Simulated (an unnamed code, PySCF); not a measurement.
For diamond, PBE (unnamed code, plane waves, PAW) gives:

```
Item                 Result
------------------  -------
lattice constant a  3.572 Å
bulk modulus        433 GPa
```

Task: What does MP2 in PySCF (GTH pseudopotentials with an all-electron correction, Gaussian basis) give for the same quantities?

Result: 
- lattice constant a: 3.534 Å (drops by 1.1 %; numerical uncertainty about 0.02 Å)
- bulk modulus: 471 GPa (increases by 8.8 %; numerical uncertainty about 14 GPa)

For comparison: lattice constant a 3.553 Å (measured, static lattice: zero-point anharmonic expansion removed, our sources range from 3.543 to 3.555; as tabulated in Mejia-Rodriguez and Trickey (2018), arXiv:1807.09216); bulk modulus 455 GPa (measured, 0 K value with the zero-point phonon effect removed; as tabulated in Mejia-Rodriguez and Trickey (2018), arXiv:1807.09216).

Changes are worked out from the printed values.

Unless a cell is named, each level is at its own relaxed cell (PBE 5.70, MP2 5.52 Å³/atom).

The unnamed code's density-functional and Hartree–Fock values are scalar-relativistic unless marked +SOC, with PAW data made under PBE.
